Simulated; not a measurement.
# SiH₄+ (doublet): one geometry, many settings

Aim: run SiH₄+ (doublet) at one geometry under a spread of methods and options, and see what each costs and gives.

Computed with an electronic-structure code, Gaussian basis. Level: the settings change from run to run.

20 further runs of the same task are left out: 6 for a known fault of the program, 3 that didn't finish, 11 set aside as unsound or not needed.

### 1 What is computed

The geometry is a PBE0/def2-TZVP stationary point (not a proven minimum).

5 atoms, charge 1, spin multiplicity 2.

Atoms are counted from 1 here; the program's logs count them from 0.

Bond lengths: Si1–H2 1.538 Å, Si1–H3 1.538 Å, Si1–H4 1.538 Å, Si1–H5 1.538 Å. Angles: H2–Si1–H3 90.0°, H2–Si1–H4 90.0°, H2–Si1–H5 180.0°, H3–Si1–H4 180.0°, H3–Si1–H5 90.0°, H4–Si1–H5 90.0°.

### 2 CISD/x2c-TZVPPall

in.yaml reads:

```yaml
crystal:
  periodic: [false, false, false]
  atoms:
    - {symbol: Si, position_ang: [0.000000, 0.000000, 0.000000]}
    - {symbol: H, position_ang: [-0.011166, 1.090859, 1.083779]}
    - {symbol: H, position_ang: [-0.016843, -1.083830, 1.090736]}
    - {symbol: H, position_ang: [0.016843, 1.083830, -1.090736]}
    - {symbol: H, position_ang: [0.011166, -1.090859, -1.083779]}
basis:
  gaussian: {orbitals: x2c-TZVPPall}
total_charge: 1
magnetization: {spin_polarized: false, initial_magnetization: 1}
correlation: {active_space: {ras: {orbitals: [3, 1, 89], electrons: 7, max_holes: 2, max_particles: 2}, fixed_orbitals: true}}
```

Command:

```sh
$ dft run in.yaml --threads 1 --pin off --events-out ev --progress --plain --max-ram 2393MiB
```

The program printed:

```text
Functional definition: HF
  name "HF"
  cite "Fock, Z. Phys. 61, 126 (1930) doi:10.1007/BF01340294"
  parent pbe
  exchange = exact_x
  correlation = 0
544 factors; integrals over basis functions are off by at most 8.9e-4 eV
mean field evaluation 1: about -7929.0089 eV, gradient 8.3e0 eV
mean field evaluation 2: about -7929.0051 eV, gradient 8.3e0 eV
mean field evaluation 4: about -7929.3153 eV, gradient 1.6e-1 eV
mean field evaluation 8: about -7929.3157 eV, gradient 2.4e-4 eV
mean field -7929.31568841 eV, -291.3969768660 hartree, gradient 3.2e-6 eV, S^2 0.750000; 0 other end points of the search recorded, 0 dependent functions left out
reference -7929.31568841 eV, -291.3969768660 hartree; 9, 8 occupied and 89, 90 virtual orbitals, 544 factors
state -7933.55513273 eV, -291.5527735709 hartree
Total energy: -7933.55513273 eV, -291.5527735709 hartree
Relativity: scalar
```

Wall time 7.5 s (1 thread of Arm Neoverse V1, shared host); peak memory 0.3 GiB.

From the report: 26,936 determinants.

### 3 BCCD(T) on ROHF/cc-pVDZ

in.yaml: that of step 2 with these lines changed.

```diff
@@ -9,5 +9,8 @@
 basis:
-  gaussian: {orbitals: x2c-TZVPPall}
+  gaussian: {orbitals: cc-pVDZ}
 total_charge: 1
 magnetization: {spin_polarized: false, initial_magnetization: 1}
-correlation: {active_space: {ras: {orbitals: [3, 1, 89], electrons: 7, max_holes: 2, max_particles: 2}, fixed_orbitals: true}}
+correlation: {method: bccd_t, electrons: all}
+accuracy: high
+scf: {lower_state_search: off}
+output: {forces: true}
```

Same command.

The program printed (excerpt; [...] marks lines left out):

```text
Functional definition: HF
  name "HF"
  cite "Fock, Z. Phys. 61, 126 (1930) doi:10.1007/BF01340294"
  parent pbe
[...]
854 factors; integrals over basis functions are off by at most 3.4e-9 eV
[...]
mean field -7912.57371066 eV, -290.7817205316 hartree, gradient 2.7e-8 eV, S^2 0.750000; 0 other end points of the search recorded, 0 dependent functions left out
reference -7912.57371066 eV, -290.7817205316 hartree; 9, 8 occupied and 29, 30 virtual orbitals, 854 factors
second order -3.04757406 eV of doubles, -0.15175032 eV of singles
cycle   1  -3.81075795 eV  change   -6.0e-1 eV  update   5.9e-2
[...]
cycle  18  -4.01712212 eV  change  -6.9e-10 eV  update   1.8e-9
perturbative correction -0.08308070 eV, -0.0030531596 hartree
[...]
Total energy: -7916.67391348 eV, -290.9324002062 hartree
Atom 0 at     0.000000     0.000000     0.000000 Å, force    -0.000000     0.000000     0.000000 eV/Å
Atom 1 at    -0.011166     1.090859     1.083779 Å, force    -0.001305     0.127501     0.126674 eV/Å
Atom 2 at    -0.016843    -1.083830     1.090736 Å, force    -0.001969    -0.126676     0.127484 eV/Å
Atom 3 at     0.016843     1.083830    -1.090736 Å, force     0.001969     0.126676    -0.127484 eV/Å
Atom 4 at     0.011166    -1.090859    -1.083779 Å, force     0.001305    -0.127501    -0.126674 eV/Å
Dipole moment:     0.000000    -0.000000    -0.000000 e Å
Checks for a lower state left out: starts, cluster_reference, orbital_swaps, neighbouring_geometries, increment
```

Wall time 14 s (1 thread of Arm Neoverse V1, shared host); peak memory 0.3 GiB.

From the report: correlation -4.1002 eV; largest double amplitude 0.06.

### 4 NEVPT2(3,6)/cc-pVDZ

in.yaml: that of step 3 with these lines changed.

```diff
@@ -12,5 +12,3 @@
 magnetization: {spin_polarized: false, initial_magnetization: 1}
-correlation: {method: bccd_t, electrons: all}
+correlation: {method: sc_nevpt2, electrons: outside_noble_gas, active_space: {window: {electrons: 3, orbitals: 6}, states: [{multiplicity: 2, weights: [1, 1, 0.5]}, {multiplicity: 4, weights: [1]}], root: 0}}
 accuracy: high
-scf: {lower_state_search: off}
-output: {forces: true}
```

The command is unchanged.

The program printed (excerpt; [...] marks lines left out):

```text
Functional definition: HF
  name "HF"
  cite "Fock, Z. Phys. 61, 126 (1930) doi:10.1007/BF01340294"
  parent pbe
[...]
854 factors; integrals over basis functions are off by at most 3.4e-9 eV
[...]
mean field -7912.57371066 eV, -290.7817205316 hartree, gradient 2.7e-8 eV, S^2 0.750000; 0 other end points of the search recorded, 0 dependent functions left out
reference -7912.57371066 eV, -290.7817205316 hartree; 9, 8 occupied and 29, 30 virtual orbitals, 854 factors
state -7913.23261032 eV, -290.8059346474 hartree
state -7910.82180287 eV, -290.7173391077 hartree
state -7908.78410778 eV, -290.6424551944 hartree
state -7913.23261032 eV, -290.8059346474 hartree; corrected -7915.71371683 eV, -290.8971136300 hartree
state -7910.82180287 eV, -290.7173391077 hartree; corrected -7913.44945529 eV, -290.8139035532 hartree
state -7908.78410778 eV, -290.6424551944 hartree; corrected -7911.27539765 eV, -290.7340084087 hartree
state -7908.90270019 eV, -290.6468133852 hartree
state -7908.90270019 eV, -290.6468133852 hartree; corrected -7911.29709134 eV, -290.7348056370 hartree
Total energy: -7915.71371683 eV, -290.8971136300 hartree
```

Run time: 1.6 s. Hardware: 1 thread of Arm Neoverse V1, shared host.

From the report: 22 determinants; active occupations (of the averaged states) 1.50, 0.89, 0.57, 0.02, 0.01, 0.00.

### 5 CCSDT on UHF/def2-mTZVP

in.yaml reads:

```yaml
crystal:
  periodic: [false, false, false]
  atoms:
    - {symbol: Si, position_ang: [0.000000, 0.000000, 0.000000]}
    - {symbol: H, position_ang: [-0.011166, 1.090859, 1.083779]}
    - {symbol: H, position_ang: [-0.016843, -1.083830, 1.090736]}
    - {symbol: H, position_ang: [0.016843, 1.083830, -1.090736]}
    - {symbol: H, position_ang: [0.011166, -1.090859, -1.083779]}
basis:
  gaussian: {orbitals: def2-mTZVP}
total_charge: 1
magnetization: {spin_polarized: true, initial_magnetization: 1}
correlation: {method: ccsdt, electrons: outside_noble_gas}
accuracy: high
scf: {lower_state_search: off}
```

Launched as before.

The program printed (excerpt; [...] marks lines left out):

```text
Functional definition: HF
  name "HF"
  cite "Fock, Z. Phys. 61, 126 (1930) doi:10.1007/BF01340294"
  parent pbe
[...]
652 factors; integrals over basis functions are off by at most 3.5e-9 eV
[...]
mean field -7912.78903746 eV, -290.7896336458 hartree, gradient 3.9e-8 eV, S^2 0.804226; 0 other end points of the search recorded, 0 dependent functions left out
5 core orbitals not correlated: weight in the atoms' cores, before any rotation towards them, 1.000 or more for the frozen orbitals, at most 0.000 for the correlated occupied ones
reference -7912.78903746 eV, -290.7896336458 hartree; 4, 3 occupied and 25, 26 virtual orbitals, 652 factors
second order -1.96493647 eV of doubles, -0.00000000 eV of singles
cycle   1  -2.42227436 eV  change   -4.6e-1 eV  update   6.4e-2
[...]
cycle  20  -2.79295662 eV  change  -4.4e-11 eV  update  2.5e-10
Total energy: -7915.58199408 eV, -290.8922729084 hartree
Checks for a lower state left out: stability, starts, cluster_reference, orbital_swaps, neighbouring_geometries, increment
```

It took 2.7 s on 1 thread of Arm Neoverse V1, shared host.

From the report: ⟨S²⟩ of the determinant 0.804 (pure doublet: 0.75); correlation -2.7930 eV; T1 0.018; largest double amplitude 0.06.

### 6 CCSDT(Q)/B on ROHF/6-31G*

in.yaml: that of step 5 with these lines changed.

```diff
@@ -9,7 +9,6 @@
 basis:
-  gaussian: {orbitals: def2-mTZVP}
+  gaussian: {orbitals: "6-31G*"}
 total_charge: 1
-magnetization: {spin_polarized: true, initial_magnetization: 1}
-correlation: {method: ccsdt, electrons: outside_noble_gas}
-accuracy: high
-scf: {lower_state_search: off}
+magnetization: {spin_polarized: false, initial_magnetization: 1}
+correlation: {method: ccsdt_q_b, electrons: valence}
+output: {forces: true}
```

The command is unchanged.

The program printed (excerpt; [...] marks lines left out):

```text
Functional definition: HF
  name "HF"
  cite "Fock, Z. Phys. 61, 126 (1930) doi:10.1007/BF01340294"
  parent pbe
[...]
519 factors; integrals over basis functions are off by at most 2.7e-8 eV
[...]
mean field -7911.98718476 eV, -290.7601661026 hartree, gradient 3.3e-6 eV, S^2 0.750000; 1 other end points of the search recorded, 0 dependent functions left out
determinant -7911.98718476 eV, -290.7601661026 hartree, with singles and doubles -7915.01911822 eV, -290.8715876020 hartree
determinant -7908.74203656 eV, -290.6409091055 hartree, with singles and doubles -7912.92319492 eV, -290.7945638415 hartree
5 core orbitals not correlated: weight in the atoms' cores, before any rotation towards them, 1.000 or more for the frozen orbitals, at most 0.000 for the correlated occupied ones
reference -7911.98718476 eV, -290.7601661026 hartree; 4, 3 occupied and 18, 19 virtual orbitals, 519 factors
second order -2.13509684 eV of doubles, -0.14209143 eV of singles
cycle   1  -2.79982516 eV  change   -5.2e-1 eV  update   6.3e-2
[...]
cycle  11  -3.10923269 eV  change   -2.0e-7 eV  update   5.8e-7
perturbative correction -0.00087761 eV, -0.0000322517 hartree
[...]
Total energy: -7915.09729507 eV, -290.8744605480 hartree
Atom 0 at     0.000000     0.000000     0.000000 Å, force    -0.000000    -0.000000     0.000000 eV/Å
Atom 1 at    -0.011166     1.090859     1.083779 Å, force    -0.000560     0.054691     0.054336 eV/Å
Atom 2 at    -0.016843    -1.083830     1.090736 Å, force    -0.000844    -0.054335     0.054681 eV/Å
Atom 3 at     0.016843     1.083830    -1.090736 Å, force     0.000844     0.054335    -0.054681 eV/Å
Atom 4 at     0.011166    -1.090859    -1.083779 Å, force     0.000560    -0.054691    -0.054336 eV/Å
Dipole moment:     0.000000     0.000000    -0.000000 e Å
```

Wall time 13 s (1 thread of Arm Neoverse V1, shared host).

From the report: correlation -3.1101 eV; T1 0.026; largest double amplitude 0.06.

### 7 All runs side by side

```
                                          level         correlated  functions  energy (eV)   time
                              CISD/x2c-TZVPPall            valence         98   -7933.5551  7.5 s
                        BCCD(T) on ROHF/cc-pVDZ                all         38   -7916.6739   14 s
NEVPT2(3,6)/cc-pVDZ (lowest root of an average)  outside noble gas         38   -7915.7137  1.6 s
                        CCSDT on UHF/def2-mTZVP  outside noble gas         34   -7915.5820  2.7 s
                      CCSDT(Q)/B on ROHF/6-31G*            valence         27   -7915.0973   13 s
```

### 8 Outcome

| quantity | value |
| --- | --- |
| runs | 5 |
| quickest | NEVPT2(3,6)/cc-pVDZ (lowest root of an average), 1.6 s |
| slowest | BCCD(T) on ROHF/cc-pVDZ, 14 s |

**Reading.** Total energies in different bases, with other cores or another treatment of relativity can't be set against each other. BCCD(T) on ROHF/cc-pVDZ took 9 times as long as NEVPT2(3,6)/cc-pVDZ (lowest root of an average); the jobs differ in more than the method.
